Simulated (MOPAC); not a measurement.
A run for MOPAC: PM3 on PH3 (SMILES P).

```
PM3 1SCF PRECISE CHARGE=0 THREADS=1
H3P

P     -0.46235262 1     0.14106042 1     2.92313964 1
H      0.17336474 1    -0.57601463 1     3.96558012 1
H     -0.58983258 1     1.33636335 1     3.67149676 1
H     -1.75985579 1    -0.32805450 1     3.23948964 1
```

Output:

```
*******************************************************************************
 **                                                                           **
 **                              MOPAC v23.2.5                                **
 **                                                                           **
 *******************************************************************************
 ** MOPAC's Digital Object Identifier: https://doi.org/10.5281/zenodo.6511958 **
 **                                                                           **
 ** Please cite the open-source release paper for use of this MOPAC version:  **
 ** J. E. Moussa and J. J. P. Stewart (2026)                                  **
 ** MOPAC: An open-source semiempirical molecular orbital program             **
 ** J. Open Source Softw., 11(119), 8025, https://doi.org/10.21105/joss.08025 **
 *******************************************************************************

                              PM3 CALCULATION RESULTS

 *******************************************************************************
 *  PM3        - The PM3 Hamiltonian to be used
 *
 *
 *
 *                 CHARGE ON SYSTEM = 0
 *
 *
 *
 *  PRECISE    - TIGHTER CRITERIA TO BE USED
 *  1SCF       - DO 1 SCF AND THEN STOP
 *  THREADS=1  - MULTI-THREADING NOT USED
 *  T=         - A TIME OF 172800.0 SECONDS REQUESTED
 *  DUMP=N     - RESTART FILE WRITTEN EVERY 7200.0 SECONDS REQUESTED
 *******************************************************************************
PM3 1SCF PRECISE CHARGE=0 THREADS=1
 H3P

   ATOM   CHEMICAL          X               Y               Z
  NUMBER   SYMBOL      (ANGSTROMS)     (ANGSTROMS)     (ANGSTROMS)

     1       P         -0.46235262  *   0.14106042  *   2.92313964  *
     2       H          0.17336474  *  -0.57601463  *   3.96558012  *
     3       H         -0.58983258  *   1.33636335  *   3.67149676  *
     4       H         -1.75985579  *  -0.32805450  *   3.23948964  *



          CARTESIAN COORDINATES

    NO.       ATOM           X           Y           Z

     1         P         -0.4624      0.1411      2.9231
     2         H          0.1734     -0.5760      3.9656
     3         H         -0.5898      1.3364      3.6715
     4         H         -1.7599     -0.3281      3.2395

  H: (PM3): J. J. P. STEWART, J. COMP. CHEM. 10, 209 (1989).
  P: (PM3): J. J. P. STEWART, J. COMP. CHEM. 10, 209 (1989).

           Empirical Formula: H3 P  =     4 atoms



      MOLECULAR POINT GROUP   :   C3v


      RHF CALCULATION, NO. OF DOUBLY OCCUPIED LEVELS = 4


 -------------------------------------------------------------------------------
 PM3 1SCF PRECISE CHARGE=0 THREADS=1
 H3P



     1SCF WAS SPECIFIED, SO BFGS WAS NOT USED
     SCF FIELD WAS ACHIEVED


                              PM3 CALCULATION
                                                       MOPAC v23.2.5 Linux




          FINAL HEAT OF FORMATION =          2.79365 KCAL/MOL =      11.68865 KJ/MOL


          COSMO AREA              =         62.13 SQUARE ANGSTROMS
          COSMO VOLUME            =         43.55 CUBIC ANGSTROMS

          IONIZATION POTENTIAL    =          9.092657 EV
          HOMO LUMO ENERGIES (EV) =         -9.093  1.421
          NO. OF FILLED LEVELS    =          4
          MOLECULAR WEIGHT        =         33.9975         POINT GROUP:  C3v

          MOLECULAR DIMENSIONS (Angstroms)

            Atom       Atom       Distance
            H     3    H     2     2.07994
            H     4    H     3     1.80123
            P     1    H     3     0.75004


          SCF CALCULATIONS        =          1





   ATOM   CHEMICAL          X               Y               Z
  NUMBER   SYMBOL      (ANGSTROMS)     (ANGSTROMS)     (ANGSTROMS)

     1       P         -0.46235262  *   0.14106042  *   2.92313964  *
     2       H          0.17336474  *  -0.57601463  *   3.96558012  *
     3       H         -0.58983258  *   1.33636335  *   3.67149676  *
     4       H         -1.75985579  *  -0.32805450  *   3.23948964  *

                             CARTESIAN COORDINATES

   1    P       -0.462352620     0.141060420     2.923139640
   2    H        0.173364740    -0.576014630     3.965580120
   3    H       -0.589832580     1.336363350     3.671496760
   4    H       -1.759855790    -0.328054500     3.239489640


           Empirical Formula: H3 P  =     4 atoms



      MOLECULAR POINT GROUP   :   C3v


                  EIGENVALUES
 -25.67599 -12.36743 -12.36529  -9.09266   1.42056   1.42154   1.45464


              NET ATOMIC CHARGES AND DIPOLE CONTRIBUTIONS

  ATOM NO.   TYPE          CHARGE      No. of ELECS.   s-Pop       p-Pop
    1          P           0.438225        4.5618     1.70349     2.85828
    2          H          -0.146065        1.1461     1.14607
    3          H          -0.146067        1.1461     1.14607
    4          H          -0.146093        1.1461     1.14609
 DIPOLE           X         Y         Z       TOTAL
 POINT-CHG.     0.554    -0.006    -1.478     1.579
 HYBRID        -0.918     0.010     2.449     2.615
 SUM           -0.364     0.004     0.970     1.037


          ATOMIC ORBITAL ELECTRON POPULATIONS

     Atom    s        px        py        pz
    1  P   1.70349   0.87099   0.82307   1.16423
    2  H   1.14607
    3  H   1.14607
    4  H   1.14609

 **********************
 *                    *
 * JOB ENDED NORMALLY *
 *                    *
 **********************




 == MOPAC DONE ==
```

The run finished.

Cost: very roughly 0.020 core-seconds.
